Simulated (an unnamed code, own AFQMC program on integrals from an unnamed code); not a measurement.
# BH₄ (doublet): AFQMC on the coupled-cluster ladder at distance B1–H5 = 1.722 Å, 6-31G, part 2 of 2

unnamed code, Gaussian basis, and an in-house AFQMC program on its integrals; all values are calculated; 6-31G, frozen cores.

### Step 11. Full CI (quartet)

The input, in.yaml:

```yaml
crystal:
  periodic: [false, false, false]
  atoms:
    - {symbol: B, position_ang: [-0.011793, 0.022707, 0.022490]}
    - {symbol: H, position_ang: [0.402892, 0.835202, 0.833143]}
    - {symbol: H, position_ang: [-0.436120, -0.784987, 0.832951]}
    - {symbol: H, position_ang: [-0.424605, 0.831353, -0.792953]}
    - {symbol: H, position_ang: [0.584317, -1.125119, -1.114363]}
basis:
  gaussian: {orbitals: 6-31G}
magnetization: {spin_polarized: false, initial_magnetization: 3}
correlation: {method: fci, electrons: outside_noble_gas}
```

Started as:

```bash
> dft run in.yaml --threads 1 --pin off --events-out ev --progress --plain --max-ram 1382MiB
```

The program printed:

```text
Functional definition: HF
  name "HF"
  cite "Fock, Z. Phys. 61, 126 (1930) doi:10.1007/BF01340294"
  parent pbe
  exchange = exact_x
  correlation = 0
395 factors; integrals over basis functions are off by at most 2.5e-7 eV
mean field evaluation 1: about -723.9600 eV, gradient 1.0e1 eV
mean field evaluation 2: about -723.9645 eV, gradient 1.0e1 eV
mean field evaluation 4: about -724.9485 eV, gradient 8.0e-1 eV
mean field evaluation 8: about -724.9638 eV, gradient 6.1e-4 eV
mean field -724.96379673 eV, -26.6419281318 hartree, gradient 1.8e-6 eV, S^2 3.750000; 0 other end points of the search recorded, 0 dependent functions left out
mean field evaluation 16: about -725.0235 eV, gradient 8.7e-1 eV
1 core orbitals not correlated: weight in the atoms' cores, before any rotation towards them, 1.000 or more for the frozen orbitals, at most 0.000 for the correlated occupied ones
reference -724.96379673 eV, -26.6419281318 hartree; 5, 2 occupied and 11, 14 virtual orbitals, 395 factors
state -726.94217829 eV, -26.7146323130 hartree
Total energy: -726.94217829 eV, -26.7146323130 hartree
```

It took 4.9 s on 1 thread of AMD EPYC (Zen 3), shared host.

From the report: 260,640 determinants, symmetry A'.

### Step 12. CCSDT(Q) on UHF

Edit in.yaml of step 11 so:

```diff
@@ -10,3 +10,3 @@
   gaussian: {orbitals: 6-31G}
-magnetization: {spin_polarized: false, initial_magnetization: 3}
-correlation: {method: fci, electrons: outside_noble_gas}
+magnetization: {spin_polarized: true, initial_magnetization: 1}
+correlation: {method: ccsdt_q, electrons: outside_noble_gas}
```

Same command.

The program printed, cut to the lines that bear on the results:

```text
Functional definition: HF
  name "HF"
  cite "Fock, Z. Phys. 61, 126 (1930) doi:10.1007/BF01340294"
  parent pbe
[...]
395 factors; integrals over basis functions are off by at most 2.5e-7 eV
[...]
mean field -730.00005676 eV, -26.8270072739 hartree, gradient 5.7e-6 eV, S^2 0.791458; 2 other end points of the search recorded, 0 dependent functions left out
determinant -730.00005676 eV, -26.8270072739 hartree, with singles and doubles -732.37888928 eV, -26.9144277566 hartree
determinant -727.49638316 eV, -26.7349989665 hartree, with singles and doubles -730.13138661 eV, -26.8318335570 hartree
1 core orbitals not correlated: weight in the atoms' cores, before any rotation towards them, 1.000 or more for the frozen orbitals, at most 0.000 for the correlated occupied ones
reference -730.00005676 eV, -26.8270072739 hartree; 4, 3 occupied and 12, 13 virtual orbitals, 395 factors
second order -1.70528227 eV of doubles, -0.00000000 eV of singles
cycle   1  -2.09846015 eV  change   -3.9e-1 eV  update   5.6e-2
[...]
cycle  16  -2.45654148 eV  change   -3.2e-7 eV  update   5.0e-7
perturbative correction -0.00118821 eV, -0.0000436658 hartree
Total energy: -732.45778644 eV, -26.9173271740 hartree
```

Wall time 6.5 s (1 thread of AMD EPYC (Zen 3), shared host).

From the report: ⟨S²⟩ of the determinant 0.791 (pure doublet: 0.75); correlation -2.4577 eV; T1 0.046; largest double amplitude 0.12.

### Step 13. CCSDTQ on UHF

Edit in.yaml of step 12 so:

```diff
@@ -11,2 +11,2 @@
 magnetization: {spin_polarized: true, initial_magnetization: 1}
-correlation: {method: ccsdt_q, electrons: outside_noble_gas}
+correlation: {method: ccsdtq, electrons: outside_noble_gas}
```

The command is unchanged.

The program printed, cut to the lines that bear on the results:

```text
Functional definition: HF
  name "HF"
  cite "Fock, Z. Phys. 61, 126 (1930) doi:10.1007/BF01340294"
  parent pbe
[...]
395 factors; integrals over basis functions are off by at most 2.5e-7 eV
[...]
mean field -730.00005676 eV, -26.8270072739 hartree, gradient 5.7e-6 eV, S^2 0.791458; 2 other end points of the search recorded, 0 dependent functions left out
determinant -730.00005676 eV, -26.8270072739 hartree, with singles and doubles -732.37888928 eV, -26.9144277566 hartree
determinant -727.49638316 eV, -26.7349989665 hartree, with singles and doubles -730.13138661 eV, -26.8318335570 hartree
1 core orbitals not correlated: weight in the atoms' cores, before any rotation towards them, 1.000 or more for the frozen orbitals, at most 0.000 for the correlated occupied ones
reference -730.00005676 eV, -26.8270072739 hartree; 4, 3 occupied and 12, 13 virtual orbitals, 395 factors
second order -1.70528227 eV of doubles, -0.00000000 eV of singles
cycle   1  -2.09846015 eV  change   -3.9e-1 eV  update   5.6e-2
[...]
cycle  18  -2.45819275 eV  change    5.2e-7 eV  update   1.6e-7
Total energy: -732.45824951 eV, -26.9173441914 hartree
```

Wall time 39 s (1 thread of AMD EPYC (Zen 3), shared host).

From the report: ⟨S²⟩ of the determinant 0.791 (pure doublet: 0.75); correlation -2.4582 eV; T1 0.046; largest double amplitude 0.12.

### Step 14. Phaseless AFQMC, single-determinant trial on UHF

It reads the integrals that the CCSD(T) run on this determinant wrote.

Started as:

```bash
> afqmc ham --method phaseless --trial hf --walkers 400 --populations 1 --least-time 40 --time-step 0.005 --steps-per-block 20 --equilibration-blocks 160 --max-blocks 600 --target-error 0.0019200000000000003 --factor-cut 1e-05 --start spin_pure --seed 488 --taylor-order 6
```

The program printed:

```text
orbitals 16  electrons 4 3  factors 110 of 254
reference energy -26.82700648 Eh
CCSD correlation -0.08760012 Eh in 14 cycles, weight of the determinant in the CISD state 0.9106
energy of the start -26.827430 Eh
 block  time / (1/Eh)  mean weight  energy / Eh
     1     0.100  0.9997  -26.841236
     2     0.200  1.0002  -26.851938
     3     0.300  1.0001  -26.859631
     4     0.400  1.0003  -26.866464
     5     0.500  1.0001  -26.874284
     6     0.600  1.0001  -26.875999
     7     0.700  0.9998  -26.880121
     8     0.800  0.9999  -26.887076
     9     0.900  1.0002  -26.889133
    10     1.000  1.0003  -26.891847
    15     1.500  1.0001  -26.902125
    29     2.900  1.0000  -26.909861
    43     4.300  0.9997  -26.911625
    57     5.700  0.9998  -26.909146
    71     7.100  1.0007  -26.918410
    85     8.500  1.0003  -26.914044
    99     9.900  0.9997  -26.915973
   113    11.300  1.0001  -26.917098
   127    12.700  0.9997  -26.912993
   141    14.100  1.0004  -26.910422
   155    15.500  0.9996  -26.913722
   169    16.900  1.0000  -26.909090
   183    18.300  1.0000  -26.910016
   197    19.700  1.0003  -26.917309
   211    21.100  1.0008  -26.921611
   225    22.500  1.0000  -26.913807
   239    23.900  1.0002  -26.910860
   253    25.300  0.9999  -26.917975
   267    26.700  0.9997  -26.921682
   281    28.100  1.0004  -26.918254
   295    29.500  0.9995  -26.925413
   309    30.900  0.9997  -26.910201
   323    32.300  0.9978  -26.911319
   337    33.700  0.9995  -26.912958
   351    35.100  1.0001  -26.917460
   365    36.500  1.0006  -26.918243
   379    37.900  0.9997  -26.918299
   393    39.300  1.0001  -26.921994
   407    40.700  1.0005  -26.928199
   421    42.100  0.9979  -26.923529
   435    43.500  1.0007  -26.921636
   449    44.900  1.0000  -26.920478
   463    46.300  1.0004  -26.926067
   477    47.700  0.9998  -26.909560
   491    49.100  1.0000  -26.910454
   505    50.500  0.9997  -26.916313
   519    51.900  0.9997  -26.920721
   533    53.300  1.0004  -26.919673
   547    54.700  1.0000  -26.923500
blocks merged  error / Eh  count
     1  0.000230  400
     2  0.000306  200
     4  0.000404  100
     8  0.000525  50
    16  0.000664  25
    32  0.000776  12
energy -26.917985 +/- 0.000664 Eh
```

Energy -732.4757 ± 0.0181 eV. The run doesn't count as converged. Caveats: constraint bias not in the error; error not settled; halves of the run differ.

### Step 15. Free-projection AFQMC, first-order trial on UHF (settings varied)

It reads the integrals that the CCSD(T) run on this determinant wrote.

Started as:

```bash
> afqmc ham --method free --trial mp1 --walkers 50 --time-step 0.08 --max-blocks 120 --target-error 0.00128 --factor-cut 1e-05 --seed 4505 --times 0.0,0.48,0.96,2.0,3.04,4.0 --taylor-order 4
```

The program printed:

```text
orbitals 16  electrons 4 3  factors 110 of 254
reference energy -26.82700648 Eh
CCSD correlation -0.08760012 Eh in 14 cycles, weight of the determinant in the CISD state 0.9106
repeat  energy at the last time / Eh  error
    10  -26.916008  0.001092
    20  -26.916961  0.000665
    30  -26.916317  0.000568
time / (1/Eh)  energy / Eh  error  mean overlap
  0.00  -26.914545  0.000386  1.0425
  0.48  -26.915826  0.000366  1.0348
  0.96  -26.916210  0.000376  1.0335
  2.00  -26.916660  0.000396  1.0342
  3.04  -26.916793  0.000549  1.0255
  4.00  -26.916247  0.000550  1.0171
energy -26.916247 +/- 0.000550 Eh
```

Energy -732.4284 ± 0.0150 eV. Caveats: remainder of the start not in the error.

### Step 16. Free-projection AFQMC, CISD trial on UHF (settings varied)

It reads the integrals that the CCSD(T) run on this determinant wrote.

Started as:

```bash
> afqmc ham --method free --trial cisd --walkers 50 --time-step 0.01 --max-blocks 60 --target-error 0.00128 --factor-cut 1e-05 --seed 8998 --times 0.0,0.2,0.4,0.8,1.2 --taylor-order 10
```

The program printed:

```text
orbitals 16  electrons 4 3  factors 110 of 254
reference energy -26.82700648 Eh
CCSD correlation -0.08760012 Eh in 14 cycles, weight of the determinant in the CISD state 0.9106
repeat  energy at the last time / Eh  error
    10  -26.916295  0.000257
    20  -26.916612  0.000225
    30  -26.916707  0.000179
time / (1/Eh)  energy / Eh  error  mean overlap
  0.00  -26.914828  0.000098  1.1003
  0.20  -26.915407  0.000113  1.1068
  0.40  -26.915900  0.000123  1.1104
  0.80  -26.916454  0.000143  1.1162
  1.20  -26.916718  0.000174  1.1209
energy -26.916718 +/- 0.000174 Eh
```

Energy -732.4412 ± 0.0047 eV. Caveats: remainder of the start not in the error.

### Step 17. AFQMC on the ladder


On the UHF determinant, counted from CCSDTQ (a yardstick, not exact):

| level | energy (eV) | from CCSDTQ (meV) | statistical error (meV) |
| --- | --- | --- | --- |
| HF | -730.0000 | +2458.2 |  |
| MP2 | -731.7053 | +753.0 |  |
| CCSD | -732.3838 | +74.5 |  |
| CCSD(T) | -732.4315 | +26.8 |  |
| CCSDT(Q) | -732.4578 | +0.5 |  |
| CCSDTQ | -732.4582 | 0.0 |  |
| Free-projection AFQMC, first-order trial, step 0.08, 50 walkers | -732.4284 | +29.8 | 15.0 |
| Free-projection AFQMC, CISD trial, step 0.01, 50 walkers | -732.4412 | +17.0 | 4.7 |

The functionals' totals stand on their own zeros and serve differences with other points: PBE -735.603 eV; r2SCAN -736.386 eV; PBE0 -735.724 eV; B3LYP -737.303 eV; wB97M-V -735.806 eV; B2PLYP -735.160 eV.

### Step 18. What came out

This closing draws on all 2 parts.

| quantity | value |
| --- | --- |
| CCSD(T) on UHF from CCSDTQ | +26.8 meV |

Error bars are statistical and leave out the constraint, the time step and what remains of the start.
